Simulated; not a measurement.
In2O3 (corundum, space group No. 167) is relaxed with r²SCAN in a plane-wave PAW code. What lattice parameters of the conventional cell result?

a = 5.508 Å, c = 14.562 Å.

Give the free coordinates with the occupied sites.

In one choice of origin and axes:

| atom | site | symmetry | x | y | z |
|---|---|---|---|---|---|
| In | 12c | 3. | 0.0000 | 0.0000 | 0.1430 |
| O | 18e | .2 | 0.2966 | 0.2966 | 0.7500 |

Is it a metal or does it have a gap at this level?

A gap of 1.80 eV, indirect.

Measured, for comparison: gap (eV) 3.02 [optical gap; temperature not stated; as given in Jiangang He, Cesare Franchini, Journal of Physics Condensed Matter (2017), arXiv:1706.08159] against 1.80. The calculation is for a static lattice.

Space group R-3c (corundum). The workflow started from a Materials Project entry (that database holds measured and hypothetical structures alike); the Crystallography Open Database files this formula in space group No. 167, but the cells were not matched. It is not the phase usual at ambient conditions (space group No. 206). The cell was relaxed with r²SCAN under the symmetry of its start; whether a distortion lowers the energy is not shown. Scalar-relativistic: spin–orbit coupling is off unless named, which matters more the heavier the elements.

Potentials: the later of the program's two PAW sets.
